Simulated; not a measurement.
# Acetone (C₃H₆O): ionisation energy by level of theory

How much energy removes an electron from acetone (C₃H₆O) at fixed geometry? The cation is run at each level and the neutral's energy taken from earlier runs.

The runs use an electronic-structure code, Gaussian basis; unrestricted cation, the program's frozen cores in correlated methods.

Levels to be run: UKS PBE-D4/def2-TZVPP; UKS r2SCAN-D4/def2-TZVPP; UKS PBE0-D4/def2-TZVPP; UKS B3LYP-D4/def2-TZVPP; UKS wB97X-V/def2-TZVPP; UKS wB97M-V/def2-TZVPP; UKS B2PLYP/def2-TZVPP; UHF-CCSD(T)/def2-TZVPP; UHF-MP2/def2-QZVPP; extrapolation to the limit; then −ε(HOMO) from the neutral's earlier runs with LDA (SPW92), PBE-D4, revPBE-D4, BLYP-D4, r2SCAN-D4, B97M-V, PBE0-D4, B3LYP-D4, r2SCANh-D4, r2SCAN0-D4, HSE06-D4, BHLYP-D4, CAM-B3LYP-D4, LC-ωPBE, ωB97X-V, ωB97M-V.

## 1. The geometry

The geometry comes from an earlier relaxation with PBE0-D4 in a triple-zeta def2 set; it is a stationary point, not always the lowest conformer.

SMILES `CC(C)=O`, 10 atoms, charge 0, spin multiplicity 1.

Atoms are counted from 1 here; the program's logs count them from 0.

Bond lengths: C1–C2 1.506 Å, C1–H5 1.093 Å, C1–H6 1.094 Å, C1–H7 1.088 Å, C2–C3 1.506 Å, C2–O4 1.206 Å, C3–H8 1.094 Å, C3–H9 1.088 Å, C3–H10 1.093 Å. Angles: C2–C1–H5 110.6°, C2–C1–H6 109.7°, C2–C1–H7 110.1°, H5–C1–H6 106.8°, H5–C1–H7 110.1°, H6–C1–H7 109.5°, C1–C2–C3 116.4°, C1–C2–O4 121.8°, C3–C2–O4 121.8°, C2–C3–H8 109.7°, C2–C3–H9 110.1°, C2–C3–H10 110.6°, H8–C3–H9 109.5°, H8–C3–H10 106.8°, H9–C3–H10 110.1°.

## 2. Cation, UKS PBE-D4/def2-TZVPP

in.yaml reads:

```yaml
crystal:
  periodic: [false, false, false]
  atoms:
    - {symbol: C, position_ang: [-0.763494, 0.843730, -0.605477]}
    - {symbol: C, position_ang: [0.498045, 0.046709, -0.400593]}
    - {symbol: C, position_ang: [0.525133, -0.866202, 0.797142]}
    - {symbol: O, position_ang: [1.435022, 0.134763, -1.154115]}
    - {symbol: H, position_ang: [-1.637345, 0.186549, -0.611308]}
    - {symbol: H, position_ang: [-0.898528, 1.540773, 0.227049]}
    - {symbol: H, position_ang: [-0.707841, 1.399416, -1.539552]}
    - {symbol: H, position_ang: [-0.233860, -1.646081, 0.683632]}
    - {symbol: H, position_ang: [1.506749, -1.325622, 0.895784]}
    - {symbol: H, position_ang: [0.276109, -0.314035, 1.707448]}
basis:
  gaussian: {orbitals: def2-TZVPP}
total_charge: 1
magnetization: {spin_polarized: true, initial_magnetization: 1}
hamiltonian: {xc: pbe, dispersion: d4}
```

Started as:

```sh
$ dft run in.yaml --threads 2 --pin off --events-out ev --progress --plain --max-ram 32768MiB --backend cuda --devices 0, --max-vram 18GiB
```

Log:

```text
Functional definition: PBE
  name "PBE"
  cite "Perdew, Burke & Ernzerhof, Phys. Rev. Lett. 77, 3865 (1996) doi:10.1103/PhysRevLett.77.3865"
  parent pbe
  parameter kappa = 0.804
  parameter beta = 0.06672455060314922
  exchange = pbe_x(kappa = kappa, mu = beta*pi^2/3)
  correlation = pbe_c(beta = beta)
1045 factors; their error is unknown
mean field evaluation 1: about -5227.0894 eV, gradient 5.9e1 eV
mean field evaluation 2: about -5216.8872 eV, gradient 6.9e1 eV
mean field evaluation 4: about -5241.8235 eV, gradient 8.5e0 eV
mean field evaluation 8: about -5242.0969 eV, gradient 1.7e-1 eV
mean field evaluation 16: about -5242.0718 eV, gradient 3.3e-4 eV
mean field -5242.07176686 eV, -192.6425842284 hartree, gradient 5.0e-5 eV, S^2 0.753383; 0 other end points of the search recorded, 0 dependent functions left out
reference -5242.07180106 eV, -192.6425854850 hartree; 16, 15 occupied and 192, 193 virtual orbitals, 1045 factors
Total energy: -5242.19045351 eV, -192.6469458822 hartree
```

Run time: 7 s. Hardware: 1 × H100 (card shared with other runs) with 2 threads, shared host; peak host memory 0.81 GiB.

Less the neutral's -5251.6523 eV (earlier run), this gives 9.462 eV. ⟨S²⟩ = 0.753.

## 3. Cation, UKS r2SCAN-D4/def2-TZVPP

Edit in.yaml of step 2 so:

```diff
@@ -17,2 +17,2 @@
 magnetization: {spin_polarized: true, initial_magnetization: 1}
-hamiltonian: {xc: pbe, dispersion: d4}
+hamiltonian: {xc: r2scan, dispersion: d4}
```

The command is unchanged.

Log:

```text
Functional definition: r2SCAN
  name "r2SCAN"
  cite "Furness, Kaplan, Ning, Perdew & Sun, J. Phys. Chem. Lett. 11, 8208 (2020) doi:10.1021/acs.jpclett.0c02405"
  cite "Furness, Kaplan, Ning, Perdew & Sun, J. Phys. Chem. Lett. 11, 9248 (2020) doi:10.1021/acs.jpclett.0c03077"
  parent r2scan
  parameter k0 = 0.174
  parameter k1 = 0.065
  parameter a1 = 4.9479
  exchange = r2scan_x(k0 = k0, k1 = k1, a1 = a1)
  correlation = r2scan_c
1045 factors; their error is unknown
mean field evaluation 1: about -5233.6769 eV, gradient 5.3e1 eV
mean field evaluation 2: about -5231.7021 eV, gradient 5.3e1 eV
mean field evaluation 4: about -5245.5603 eV, gradient 5.6e0 eV
mean field evaluation 8: about -5245.6872 eV, gradient 2.2e-1 eV
mean field evaluation 16: about -5245.6601 eV, gradient 7.3e-3 eV
mean field -5245.66007284 eV, -192.7744520409 hartree, gradient 6.6e-5 eV, S^2 0.757425; 0 other end points of the search recorded, 0 dependent functions left out
reference -5245.66008473 eV, -192.7744524776 hartree; 16, 15 occupied and 192, 193 virtual orbitals, 1045 factors
Total energy: -5245.68917650 eV, -192.7755215805 hartree
```

It took 4.1 s on 1 × H100 (card shared with other runs) with 2 threads, shared host; peak host memory 0.85 GiB.

Less the neutral's -5255.1164 eV (earlier run), this gives 9.427 eV. ⟨S²⟩ = 0.757.

## 4. Cation, UKS PBE0-D4/def2-TZVPP

Edit in.yaml of step 3 so:

```diff
@@ -17,2 +17,2 @@
 magnetization: {spin_polarized: true, initial_magnetization: 1}
-hamiltonian: {xc: r2scan, dispersion: d4}
+hamiltonian: {xc: pbe0, dispersion: d4}
```

The command is unchanged.

Log:

```text
Functional definition: PBE0
  name "PBE0"
  cite "Adamo & Barone, J. Chem. Phys. 110, 6158 (1999) doi:10.1063/1.478522"
  cite "Perdew, Burke & Ernzerhof, Phys. Rev. Lett. 77, 3865 (1996) doi:10.1103/PhysRevLett.77.3865"
  parent pbe
  parameter a = 0.25
  parameter kappa = 0.804
  parameter beta = 0.06672455060314922
  exchange = (1 - a)*pbe_x(kappa = kappa, mu = beta*pi^2/3) + a*exact_x
  correlation = pbe_c(beta = beta)
1045 factors; their error is unknown
mean field evaluation 1: about -5233.2653 eV, gradient 4.7e1 eV
mean field evaluation 2: about -5234.8167 eV, gradient 4.1e1 eV
mean field evaluation 4: about -5242.3810 eV, gradient 1.9e0 eV
mean field evaluation 8: about -5242.3968 eV, gradient 6.9e-2 eV
mean field evaluation 16: about -5242.3942 eV, gradient 1.3e-4 eV
mean field -5242.39422668 eV, -192.6544344080 hartree, gradient 5.3e-5 eV, S^2 0.757069; 0 other end points of the search recorded, 0 dependent functions left out
reference -5242.39425252 eV, -192.6544353577 hartree; 16, 15 occupied and 192, 193 virtual orbitals, 1045 factors
Total energy: -5242.49232666 eV, -192.6580395159 hartree
```

Wall time 4.6 s (1 × H100 (card shared with other runs) with 2 threads, shared host); peak host memory 0.83 GiB.

Less the neutral's -5252.0523 eV (earlier run), this gives 9.560 eV. ⟨S²⟩ = 0.757.

## 5. Cation, UKS B3LYP-D4/def2-TZVPP

Edit in.yaml of step 4 so:

```diff
@@ -17,2 +17,2 @@
 magnetization: {spin_polarized: true, initial_magnetization: 1}
-hamiltonian: {xc: pbe0, dispersion: d4}
+hamiltonian: {xc: {name: B3LYP}, dispersion: d4}
```

Same command.

Log, shortened:

```text
Functional definition: B3LYP
  name "B3LYP"
  cite "Stephens, Devlin, Chabalowski & Frisch, J. Phys. Chem. 98, 11623 (1994) doi:10.1021/j100096a001"
  cite "Becke, Phys. Rev. A 38, 3098 (1988) doi:10.1103/PhysRevA.38.3098"
  cite "Lee, Yang & Parr, Phys. Rev. B 37, 785 (1988) doi:10.1103/PhysRevB.37.785"
  cite "Vosko, Wilk & Nusair, Can. J. Phys. 58, 1200 (1980) doi:10.1139/p80-159"
[...]
1045 factors; their error is unknown
[...]
mean field -5248.72148540 eV, -192.8869568773 hartree, gradient 2.6e-5 eV, S^2 0.755891; 0 other end points of the search recorded, 0 dependent functions left out
reference -5248.72170930 eV, -192.8869651054 hartree; 16, 15 occupied and 192, 193 virtual orbitals, 1045 factors
Total energy: -5248.91147480 eV, -192.8939388590 hartree
```

Wall time 10 s (1 × H100 (card shared with other runs) with 2 threads, shared host); peak host memory 0.83 GiB.

The neutral molecule at this level: -5258.5741 eV. Difference: 9.663 eV. ⟨S²⟩ = 0.756.

## 6. Cation, UKS wB97X-V/def2-TZVPP

Edit in.yaml of step 5 so:

```diff
@@ -17,2 +17,2 @@
 magnetization: {spin_polarized: true, initial_magnetization: 1}
-hamiltonian: {xc: {name: B3LYP}, dispersion: d4}
+hamiltonian: {xc: {name: wB97X-V}}
```

Launched as before.

Log, shortened:

```text
Functional definition: wB97X-V
  name "wB97X-V"
  cite "Mardirossian & Head-Gordon, Phys. Chem. Chem. Phys. 16, 9904 (2014) doi:10.1039/C3CP54374A"
  cite "Becke, J. Chem. Phys. 107, 8554 (1997) doi:10.1063/1.475007"
  cite "Vydrov & Van Voorhis, J. Chem. Phys. 133, 244103 (2010) doi:10.1063/1.3521275"
[...]
      + integral(e_c_pw_opposite_spin*poly(b97_u_opposite, cos0, cos1)) + vv10(b, c)
1045 factors; their error is unknown
270 factors; integrals over basis functions are off by at most 1.0e-5 eV
[...]
mean field -5246.83537966 eV, -192.8176437696 hartree, gradient 8.8e-5 eV, S^2 0.756799; 0 other end points of the search recorded, 0 dependent functions left out
reference -5246.83537795 eV, -192.8176437067 hartree; 16, 15 occupied and 192, 193 virtual orbitals, 1045 factors
Total energy: -5246.83537795 eV, -192.8176437067 hartree
```

Wall time 16 s (1 × H100 (card shared with other runs) with 2 threads, shared host); peak host memory 0.91 GiB.

The neutral molecule at this level: -5256.4828 eV. Difference: 9.647 eV. ⟨S²⟩ = 0.757.

## 7. Cation, UKS wB97M-V/def2-TZVPP

Edit in.yaml of step 6 so:

```diff
@@ -17,2 +17,2 @@
 magnetization: {spin_polarized: true, initial_magnetization: 1}
-hamiltonian: {xc: {name: wB97X-V}}
+hamiltonian: {xc: {name: wB97M-V}}
```

The command is unchanged.

Log, shortened:

```text
Functional definition: wB97M-V
  name "wB97M-V"
  cite "Mardirossian & Head-Gordon, J. Chem. Phys. 144, 214110 (2016) doi:10.1063/1.4952647"
  cite "Becke, J. Chem. Phys. 107, 8554 (1997) doi:10.1063/1.475007"
  cite "Vydrov & Van Voorhis, J. Chem. Phys. 133, 244103 (2010) doi:10.1063/1.3521275"
  # Of w^i u^j: cxij and so on, Table III.
[...]
  gx(w, u) = 1 - cx + cx01*u + cx10*w
  gss(w, u) = css00 + css04*u^4 + css10*w + css20*w^2 + css43*w^4*u^3
  gos(w, u) = cos00 + cos10*w + (cos20 + cos21*u)*w^2 + (cos60 + cos61*u)*w^6
[...]
      + integral(e_c_pw_mod_opposite_spin*gos(b97_w_opposite, b97_u_opposite)) + vv10(b, c)
1045 factors; their error is unknown
270 factors; integrals over basis functions are off by at most 1.0e-5 eV
[...]
mean field -5246.07926464 eV, -192.7898570553 hartree, gradient 8.4e-5 eV, S^2 0.756671; 0 other end points of the search recorded, 0 dependent functions left out
reference -5246.07930611 eV, -192.7898585793 hartree; 16, 15 occupied and 192, 193 virtual orbitals, 1045 factors
Total energy: -5246.07930611 eV, -192.7898585793 hartree
```

Wall time 12 s (1 × H100 (card shared with other runs) with 2 threads, shared host); peak host memory 0.95 GiB.

Less the neutral's -5255.7376 eV (earlier run), this gives 9.658 eV. ⟨S²⟩ = 0.757.

## 8. Cation, UKS B2PLYP (frozen core)/def2-TZVPP

Edit in.yaml of step 7 so:

```diff
@@ -17,2 +17,2 @@
 magnetization: {spin_polarized: true, initial_magnetization: 1}
-hamiltonian: {xc: {name: wB97M-V}}
+hamiltonian: {xc: {name: B2PLYP}}
```

Launched as before.

Log, shortened:

```text
Functional definition: B2PLYP
  name "B2PLYP"
  cite "Grimme, J. Chem. Phys. 124, 034108 (2006) doi:10.1063/1.2148954"
  cite "Becke, Phys. Rev. A 38, 3098 (1988) doi:10.1103/PhysRevA.38.3098"
  cite "Lee, Yang & Parr, Phys. Rev. B 37, 785 (1988) doi:10.1103/PhysRevB.37.785"
[...]
1234 factors; integrals over basis functions are off by at most 9.6e-4 eV
[...]
mean field -5237.97525012 eV, -192.4920400149 hartree, gradient 4.1e-6 eV, S^2 0.761977; 0 other end points of the search recorded, 0 dependent functions left out
4 core orbitals not correlated: weight in the atoms' cores, before any rotation towards them, 1.000 or more for the frozen orbitals, at most 0.000 for the correlated occupied ones
reference -5237.97539173 eV, -192.4920452188 hartree; 12, 11 occupied and 192, 193 virtual orbitals, 1234 factors
second order -22.59420592 eV of doubles, -0.00000000 eV of singles
Total energy: -5244.07582733 eV, -192.7162320921 hartree
```

Run time: 8.5 s. Hardware: 1 × H100 (card shared with other runs) with 2 threads, shared host; peak host memory 1 GiB.

Less the neutral's -5253.7634 eV (earlier run), this gives 9.688 eV. ⟨S²⟩ = 0.762.

## 9. Cation, UHF-CCSD(T)/def2-TZVPP

Edit in.yaml of step 8 so:

```diff
@@ -17,2 +17,3 @@
 magnetization: {spin_polarized: true, initial_magnetization: 1}
-hamiltonian: {xc: {name: B2PLYP}}
+correlation: {method: ccsd_t}
+scf: {omitted_lower_state_checks: [cluster_reference]}
```

Same command.

Log, shortened:

```text
Functional definition: HF
  name "HF"
  cite "Fock, Z. Phys. 61, 126 (1930) doi:10.1007/BF01340294"
  parent pbe
[...]
1234 factors; integrals over basis functions are off by at most 9.6e-4 eV
[...]
mean field -5217.38159043 eV, -191.7352369802 hartree, gradient 4.5e-6 eV, S^2 0.772331; 2 other end points of the search recorded, 0 dependent functions left out
4 core orbitals not correlated: weight in the atoms' cores, before any rotation towards them, 1.000 or more for the frozen orbitals, at most 0.000 for the correlated occupied ones
reference -5217.38159043 eV, -191.7352369802 hartree; 12, 11 occupied and 192, 193 virtual orbitals, 1234 factors
second order -18.24160385 eV of doubles, -0.00000000 eV of singles
cycle   1  -18.87028932 eV  change   -6.3e-1 eV  update   1.1e-1
[...]
cycle  12  -19.59183155 eV  change   -7.8e-6 eV  update   2.5e-5
perturbative correction -0.79217920 eV, -0.0291120487 hartree
Total energy: -5237.76560118 eV, -192.4843355585 hartree
Checks for a lower state left out: cluster_reference
```

Run time: 10 s. Hardware: 1 × H100 (card shared with other runs) with 2 threads, shared host; peak host memory 0.84 GiB.

The neutral molecule at this level: -5247.4792 eV. Difference: 9.714 eV. ⟨S²⟩ = 0.772. T1 = 0.029 (report).

## 10. Cation, UHF-MP2/def2-QZVPP

Edit in.yaml of step 9 so:

```diff
@@ -14,6 +14,6 @@
 basis:
-  gaussian: {orbitals: def2-TZVPP}
+  gaussian: {orbitals: "def2-QZVPP.json"}
 total_charge: 1
 magnetization: {spin_polarized: true, initial_magnetization: 1}
-correlation: {method: ccsd_t}
+correlation: {method: mp2}
 scf: {omitted_lower_state_checks: [cluster_reference]}
```

Same command.

Log, shortened:

```text
Functional definition: HF
  name "HF"
  cite "Fock, Z. Phys. 61, 126 (1930) doi:10.1007/BF01340294"
  parent pbe
[...]
2441 factors; integrals over basis functions are off by at most 8.8e-4 eV
[...]
mean field -5217.62866155 eV, -191.7443166762 hartree, gradient 2.0e-6 eV, S^2 0.772487; 2 other end points of the search recorded, 0 dependent functions left out
4 core orbitals not correlated: weight in the atoms' cores, before any rotation towards them, 1.000 or more for the frozen orbitals, at most 0.000 for the correlated occupied ones
reference -5217.62866155 eV, -191.7443166762 hartree; 12, 11 occupied and 392, 393 virtual orbitals, 2441 factors
second order -19.52441230 eV of doubles, -0.00000000 eV of singles
Total energy: -5237.15307385 eV, -192.4618255940 hartree
Checks for a lower state left out: cluster_reference
```

Wall time 9.5 s (1 × H100 (card shared with other runs) with 2 threads, shared host); peak host memory 0.95 GiB.

## 11. From triple and quadruple zeta to the limit

This step is arithmetic on the last runs, with X = 3 and 4: exp(−7.88√X) for Hartree-Fock, X^−2.97 for correlation; only MP2 was run in the larger set, so CCSD(T) minus MP2 is added from the smaller one.

```csv
level,energy at the limit (eV)
HF,-5217.6627
MP2,-5238.1373
CCSD,-5239.4876
CCSD(T),-5240.2797
```

The neutral's limit, from its own earlier runs, is -5250.1693 eV in the additive form (MP2 limit plus CCSD(T) minus MP2 in triple zeta), in which the cation has -5240.2797 eV.

## 12. Ionisation energies side by side

```csv
method,ionisation energy (eV),from CCSD(T)/CBS (eV),time
PBE-D4,9.46,-0.43,80 s
r2SCAN-D4,9.43,-0.46,62 s
PBE0-D4,9.56,-0.33,18 s
B3LYP-D4,9.66,-0.23,48 s
ωB97X-V,9.65,-0.24,22 s
ωB97M-V,9.66,-0.23,19 s
B2PLYP,9.69,-0.20,13 s
HF/def2-TZVPP,8.33,-1.56,
MP2/def2-TZVPP,10.17,+0.28,
CCSD/def2-TZVPP,9.66,-0.23,
CCSD(T)/def2-TZVPP,9.71,-0.18,16 s
CCSD(T)/CBS,9.89,0,40 s
```

Among the levels timed on like hardware and quicker than the yardstick, those that no quicker one beats, quickest first: B2PLYP (13 s, -0.20 eV); CCSD(T)/def2-TZVPP (16 s, -0.18 eV). Runs this short are mostly start-up, so their order is noise.

Times add the cation's run and the neutral's; HF, MP2 and CCSD come out of the CCSD(T) runs.

Orbital estimates, from the neutral's runs:

```csv
functional,−ε(HOMO) (eV),by energy difference (eV)
LDA (SPW92),5.75,
PBE-D4,5.60,9.46
revPBE-D4,5.53,
BLYP-D4,5.52,
r2SCAN-D4,5.89,9.43
B97M-V,6.08,
PBE0-D4,7.22,9.56
B3LYP-D4,6.98,9.66
r2SCANh-D4,6.51,
r2SCAN0-D4,7.43,
HSE06-D4,6.81,
BHLYP-D4,8.80,
CAM-B3LYP-D4,8.70,
LC-ωPBE,9.99,
ωB97X-V,9.68,9.65
ωB97M-V,9.64,9.66
```

## 13. Outcome

| quantity | value |
| --- | --- |
| ionisation energy, CCSD(T)/CBS | 9.89 eV |
| nearest functional by difference | B2PLYP (-0.20 eV) |
| nearest −ε(HOMO) | LC-ωPBE (+0.10 eV) |
| −ε(HOMO) of PBE | 5.60 eV |
| T1 of the cation | 0.029 |

By cation minus neutral, the functionals miss by 0.46 eV at most. −ε(HOMO) of PBE misses by 4.3 eV, since self-interaction lifts the level. Among orbital estimates LC-ωPBE comes nearest. Hartree-Fock falls 1.56 eV short, as the neutral has more correlation energy than the cation. The cation may have settled in a state other than its lowest; no search over hole states beyond the program's own was made.

For cost: CCSD(T)/def2-TZVPP gets within 0.18 eV in 16 s, where CCSD(T)/CBS took 40 s.

Hardware for the timed runs behind this: 2 threads (processor not recorded), plus one NVIDIA H100 GPU for 11 of the runs. Some GPUs were shared, and the program was a development build.
